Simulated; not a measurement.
Al4C3: computed property card

Al4C3:
```
CELL_PARAMETERS angstrom
      1.66857     0.96335     8.31584
     -1.66857     0.96335     8.31584
      0.00000    -1.92670     8.31584
ATOMIC_POSITIONS crystal
  Al 0.86987 0.86987 0.86987
  Al 0.13013 0.13013 0.13013
  Al 0.70652 0.70652 0.70652
  Al 0.29348 0.29348 0.29348
  C  0.78325 0.78325 0.78325
  C  0.21675 0.21675 0.21675
  C  0.00000 0.00000 0.00000
```

Space group R-3m (No. 166); conventional cell a = b = 3.337 Å, c = 24.948 Å, α = β = 90.00°, γ = 120.00°.

Method: DFT-r²SCAN with PAW potentials. Geometry: relaxed at this level of theory. Other levels are named where they apply.

### Cell and energy

```
Item                                                           Value
-----------------------------------------------------  -------------
Volume per atom                                             11.46 Å³
Density                                                   2.98 g/cm³
Formation energy from the elements (no fitted shifts)  -0.22 eV/atom
```

### Electronic structure

```
Quantity                                                                                        Result
--------------------------------------------------------------  --------------------------------------
Band gap                                                                            1.71 eV (indirect)
Valence-band maximum                                                                              at Γ
Conduction-band minimum                                                    at L (3 equivalent valleys)
Smallest direct gap on the standard path                                                       2.40 eV
Electron effective mass                                         0.19, 0.45, 0.89 mₑ (principal values)
Weight of the conduction-edge state by species (Voronoi cells)                         Al 69 %, C 31 %
Hole effective mass, band 1 of 2 at the edge                             4.3 along x, 3.9 along z (mₑ)
Hole effective mass, band 2 of 2 at the edge                            0.28 along x, 3.9 along z (mₑ)
Weight of the valence-edge state by species (Voronoi cells)                            C 79 %, Al 21 %
HSE06 gap on the r²SCAN cell                                                                   2.16 eV
```

### Mechanics

```
Quantity                             Result
----------------------------------  -------
Bulk modulus (Birch–Murnaghan fit)  171 GPa
Pressure derivative B′                  3.8
```

Measured values beside these (the calculation is for a static lattice, so differences also hold thermal and zero-point effects unless the basis says static lattice):

| quantity | measured | r²SCAN | basis and source |
|---|---|---|---|
| ΔH_f (eV/atom) | -0.32 | -0.22 | room temperature; 298 K; as given in Amanda Wang, Ryan Kingsbury, Matthew McDermott et al., Scientific Reports (2021), doi:10.1038/s41598-021-94550-5 |

The first step of the workflow began from a Materials Project structure, measured or hypothetical; the Crystallography Open Database files this formula in space group No. 166, but the cells were not matched. Its standing as an ambient phase is unchecked. The cell was relaxed with r²SCAN under the symmetry of its start; whether a distortion lowers the energy is not shown. The references are the lowest solids computed at this level, not always the standard phases.

Potentials: the later of the program's two PAW sets.
